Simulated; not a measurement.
With plane-wave PAW r²SCAN, AlN in the zinc blende structure (F-43m) relaxes to a = 4.370 Å. Al has 4 nearest neighbours from 1.89 Å (tetrahedral); N has 4 nearest neighbours from 1.89 Å (tetrahedral). Its formation energy from the elements is -1.60 eV/atom, with no fitted shifts.

It is gapped at this level: 3.93 eV (indirect). The valence maximum lies at Γ and the conduction minimum at X (3 equivalent valleys). The screened hybrid HSE06 puts the gap at 4.55 eV. The electron mass is 0.33, 0.33, 0.51 mₑ (principal values).

An equation-of-state fit gives a bulk modulus of 210 GPa. The relaxed-ion elastic constants in GPa are C11 = 308, C12 = 162, C44 = 197. The elastic constants imply a Debye temperature near 962 K. Perturbation theory gives ε∞ = 4.26. Letting the ions move raises it to ε0 = 8.02. Born charges are Al +2.54, N -2.54 e. The phonon dispersion is stable (no imaginary branch). Without the LO–TO term the highest mode at Γ lies at 664 cm^-1. Bader charges are Al +2.48, N -2.48 e.

Measured, for comparison: gap (eV) 5.34 [temperature not stated; as given in Daiki Deguchi, Kazunori Sato, Hiori Kino et al., Japanese Journal of Applied Physics (2016), arXiv:1512.06930] against 3.93; HSE06 4.55. The calculation is for a static lattice.

The cell was relaxed with r²SCAN under the symmetry of its start. The references are the lowest solids computed at this level, not always the standard phases (solids in place of the gases).

Potentials: the earlier of the program's two PAW sets. The files were generated under PBE; for other functionals the program regenerates the frozen cores, and for LDA and PBEsol the local potential too.
